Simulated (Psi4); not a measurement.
**SO2F2 (sulfuryl fluoride) at PBE0/6-311+G(d,p)**

What is the vertical singlet–triplet gap of SO2F2 (sulfuryl fluoride) at PBE0/6-311+G**? 

The results are computed with Psi4 1.11.

1 further run of the same task is left out (set aside as unsound or not needed).

**Experimental background.**

NIST CCCBDB quotes, for the gas: dipole moment 1.12 D.

How close the calculation comes is told below.

## (1) Starting point

SO2F2 has 5 atoms, charge 0, and is taken as a singlet. As SMILES, `O=S(=O)(F)F`. Geometry: relaxed at PBE0-D4/def2-TZVP.

Bond lengths: O1–S2 1.404 Å, S2–O3 1.404 Å, S2–F4 1.539 Å, S2–F5 1.539 Å. Angles: O1–S2–O3 124.9°, O1–S2–F4 108.1°, O1–S2–F5 108.1°, O3–S2–F4 108.1°, O3–S2–F5 108.1°, F4–S2–F5 95.6°.

## (2) A single-point energy at PBE0/6-311+G(d,p)

The input, calc.inp:

```
memory 1600 mb

molecule system {
  0 1
  O     -0.388200    -0.151100     1.421700
  S      0.070900    -0.096900     0.095900
  O      1.129600    -0.862200    -0.418700
  F     -1.140900    -0.267600    -0.837400
  F      0.328600     1.377800    -0.261400
  units angstrom
  symmetry c1
}

set {
  reference            rks
  puream               true
  e_convergence        1e-09
  d_convergence        1e-08
  scf_type             pk
  dft_radial_points    99
  dft_spherical_points 590
}

energy_value, wavefunction = energy('pbe0/6-311+G**', return_wfn=True)
print_variables()
```

On the command line:

```bash
$ psi4 -i calc.inp -o calc.out -n 1
```

calc.out:

```text
[...]
  Running in c1 symmetry.
[...]
  Nuclear repulsion =  291.836081150759412
[...]
  Multiplicity = 1
[...]
  Nalpha       = 25
  Nbeta        = 25
[...]
    Number of basis functions: 118
[...]
   @RKS iter   1:  -747.56824485426114    8.24453e-01   8.26662e-03 DIIS/ADIIS
[...]
   @RKS iter  12:  -747.87906233554315    4.54747e-13   6.56293e-09 DIIS
[...]
    Orbital Energies [Eh]
    ---------------------
    Doubly Occupied:
       1A    -89.357046     2A    -24.873925     3A    -24.873907
       4A    -19.280078     5A    -19.280063     6A     -8.313513
       7A     -6.251417     8A     -6.250422     9A     -6.247178
      10A     -1.420092    11A     -1.343910    12A     -1.213462
      13A     -1.146226    14A     -0.773144    15A     -0.689446
      16A     -0.620783    17A     -0.610144    18A     -0.560478
      19A     -0.554777    20A     -0.529032    21A     -0.509749
      22A     -0.466316    23A     -0.454074    24A     -0.412166
      25A     -0.396358
[...]
  @RKS Final Energy:  -747.87906233554315
   => Energetics <=
    Nuclear Repulsion Energy =            291.8360811507594121
    One-Electron Energy =               -1612.4276224986815578
    Two-Electron Energy =                 620.7934721170273633
    DFT Exchange-Correlation Energy =     -48.0809931046483143
    Empirical Dispersion Energy =           0.0000000000000000
    VV10 Nonlocal Energy =                  0.0000000000000000
    Total Energy =                       -747.8790623355431535
[...]
 Multipole Moments:
 ------------------------------------------------------------------------------------
     Multipole            Electronic (a.u.)      Nuclear  (a.u.)        Total (a.u.)
 ------------------------------------------------------------------------------------
 L = 1.  Multiply by 2.5417464519 to convert [e a0] to [Debye]
 Dipole X            :         -0.9188047            0.7479968           -0.1708079
 Dipole Y            :          1.2556904           -1.0223140            0.2333764
 Dipole Z            :         -1.2430751            1.0118444           -0.2312307
 Magnitude           :                                                    0.3702803
[...]
```

Wall time 11 s (1 thread of Intel Xeon 6975P-C (Granite Rapids), shared host); peak memory 0.69 GiB.

## (3) The triplet: energy and gradient at UPBE0/6-311+G(d,p)

The input, job.inp:

```
memory 1600 MB

molecule {
  0 3
  O
  S 1 1.404085
  O 2 1.404045 1 124.86098
  F 2 1.539041 3 108.11909 1 -128.79758
  F 2 1.539095 3 108.11494 4 -102.40338
  units angstrom
  symmetry c1
  no_reorient
  no_com
}

set {
  basis 6-311+G**
  reference uks
  puream true
  e_convergence 1e-09
  d_convergence 1e-08
  scf_type pk
  dft_radial_points 99
  dft_spherical_points 590
  maxiter 100
}

E, wfn = gradient('pbe0', return_wfn=True)
oeprop(wfn, 'MAYER_INDICES', 'LOWDIN_CHARGES', 'QUADRUPOLE')
```

On the command line:

```bash
$ psi4 -n 1 job.inp job.out
```

job.out, shortened:

```text
[...]
  Running in c1 symmetry.
[...]
  Nuclear repulsion =  291.836095137060738
[...]
  Multiplicity = 3
[...]
  Nalpha       = 26
  Nbeta        = 24
[...]
    Number of basis functions: 118
[...]
   @UKS iter   1:  -747.39159740972264    1.00110e+00   6.54317e-03 ADIIS/DIIS
[...]
   @UKS iter  17:  -747.58931525259652   -1.78488e-11   4.60384e-09 DIIS
[...]
   @S^2 Observed:                2.012844611E+00
[...]
  @UKS Final Energy:  -747.58931525259652
   => Energetics <=
    Nuclear Repulsion Energy =            291.8360951370607381
    One-Electron Energy =               -1611.5720046673886827
    Two-Electron Energy =                 620.2009854249497494
    DFT Exchange-Correlation Energy =     -48.0543911472183396
    Empirical Dispersion Energy =           0.0000000000000000
    VV10 Nonlocal Energy =                  0.0000000000000000
    Total Energy =                       -747.5893152525965206
[...]
  -Total Gradient:
     Atom            X                  Y                   Z
    ------   -----------------  -----------------  -----------------
       1       -0.000029164787     0.010627217532     0.170903989466
       2        0.000060170340    -0.029177945721    -0.015254902457
       3       -0.000030667185     0.146300463695    -0.088959004825
       4       -0.072214143850    -0.063876909318    -0.033340798224
       5        0.072214251440    -0.063904433462    -0.033362862953
[...]
 Multipole Moments:
 ------------------------------------------------------------------------------------
     Multipole            Electronic (a.u.)      Nuclear  (a.u.)        Total (a.u.)
 ------------------------------------------------------------------------------------
 L = 1.  Multiply by 2.5417464519 to convert [e a0] to [Debye]
 Dipole X            :          0.0002231            0.0000261            0.0002492
 Dipole Y            :          1.4143887           -1.4371781           -0.0227894
 Dipole Z            :          0.7382996           -0.7503155           -0.0120160
 Magnitude           :                                                    0.0257644
 L = 2.  Multiply by 1.3450342976 to convert [e a0^2] to [Debye ang]
 Quadrupole XX       :       -110.5600738           83.5395993          -27.0204746
 Quadrupole XY       :          0.0004036           -0.0001388            0.0002648
[...]
```

It took 26 s on 1 thread of Intel Xeon 6975P-C (Granite Rapids), shared host; peak memory 0.7 GiB.

## (4) Results

At PBE0/6-311+G**:

| quantity | value |
| --- | --- |
| singlet: total energy | -747.87906 Eh |
| singlet: dipole moment | 0.94 D |
| singlet: HOMO energy | -10.79 eV |
| singlet: LUMO energy | -0.70 eV |
| singlet: HOMO–LUMO gap | 10.08 eV |
| triplet: total energy | -747.58932 Eh |
| triplet: dipole moment | 0.07 D |
| triplet: HOMO energy (highest over α and β) | -3.24 eV |
| triplet: ⟨S²⟩ | 2.013 |
| triplet: largest force on an atom | 8.805 eV/Å |
| vertical energy of the triplet above the singlet | 7.884 eV |

In words: At this shape the triplet lies 7.88 eV (182 kcal/mol) above the singlet. At PBE0/6-311+G**: Experiment gives 1.12 D for the dipole moment (NIST CCCBDB), so the computed value is 0.18 D (16 %) too low.
